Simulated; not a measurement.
**Data sheet: SrTiO3 (DFT)**

SrTiO$_{3}$:
```xyz
5
Lattice="3.9068 0.0000 0.0000 0.0000 3.9068 0.0000 0.0000 0.0000 3.9068" Properties=species:S:1:pos:R:3 pbc="T T T"
Sr     0.0000     0.0000     0.0000
Ti     1.9534     1.9534     1.9534
O      0.0000     1.9534     1.9534
O      1.9534     1.9534     0.0000
O      1.9534     0.0000     1.9534
```

Space group Pm-3m (No. 221), cubic perovskite; conventional cell a = 3.907 Å, b = 3.907 Å, c = 3.907 Å, α = 90.00°, β = 90.00°, γ = 90.00°.

Method: the unnamed program at the r²SCAN level (PAW). Geometry: relaxed at this level of theory. Other levels are named where they apply.

Cell and energy:

```
Quantity                                                       Value
-----------------------------------------------------  -------------
Volume per atom                                             11.93 Å³
Density                                                   5.11 g/cm³
Formation energy from the elements (no fitted shifts)  -3.43 eV/atom
```

Electronic structure:

```
Property                                                                                                                       Value
-------------------------------------------------------------------------  ---------------------------------------------------------
Band gap                                                                                                          2.26 eV (indirect)
Valence-band maximum                                                                                                            at R
Conduction-band minimum                                                                                                         at Γ
Smallest direct gap on the standard path                                                                                     2.63 eV
Electron effective mass, band 1 of 3 at the edge                            6.7 along [100], 0.91 along [110], 0.71 along [111] (mₑ)
Electron effective mass, band 2 of 3 at the edge                           0.41 along [100], 0.68 along [110], 0.56 along [111] (mₑ)
Electron effective mass, band 3 of 3 at the edge                           0.41 along [100], 0.41 along [110], 0.56 along [111] (mₑ)
Electron effective mass with spin–orbit coupling, band 1 of 2 at the edge   1.1 along [100], 0.78 along [110], 0.65 along [111] (mₑ)
Electron effective mass with spin–orbit coupling, band 2 of 2 at the edge  0.41 along [100], 0.49 along [110], 0.56 along [111] (mₑ)
HSE06 gap on the r²SCAN cell                                                                                                 3.32 eV
Gap with spin–orbit coupling                                                                                                 2.24 eV
```

Mechanics:

```
Property                             Result
----------------------------------  -------
Bulk modulus (Birch–Murnaghan fit)  189 GPa
Pressure derivative B′                  4.4
```

Charges:

```
Property                               Value
-------------  -----------------------------
Bader charges  Sr +1.63, Ti +2.34, O -1.32 e
```

Measured values beside these (the calculation is for a static lattice, so differences also hold thermal and zero-point effects unless the basis says static lattice):

```tsv
quantity	measured	r²SCAN	basis and source
gap (eV)	3.59	2.26 (2.24 with spin–orbit coupling); HSE06 3.32	indirect; static lattice; as given in Anna Miglio, Véronique Brousseau-Couture, Emile Godbout et al., npj Computational Materials (2020), arXiv:2011.12765
a (Å)	3.890	3.907	0 K or low temperature; 0 K; cubic phase extrapolated to 0 K; as given in D. I. Bilc, R. Orlando, R. Shaltaf et al., Physical Review B (2008), arXiv:0805.0753
```

The cell was relaxed with r²SCAN under the symmetry of its start. No spin polarisation was allowed. The references are the lowest solids computed at this level, not always the standard phases (solids in place of the gases). Spin–orbit coupling is left out wherever it is not named.

Potentials: the later of the program's two PAW sets.
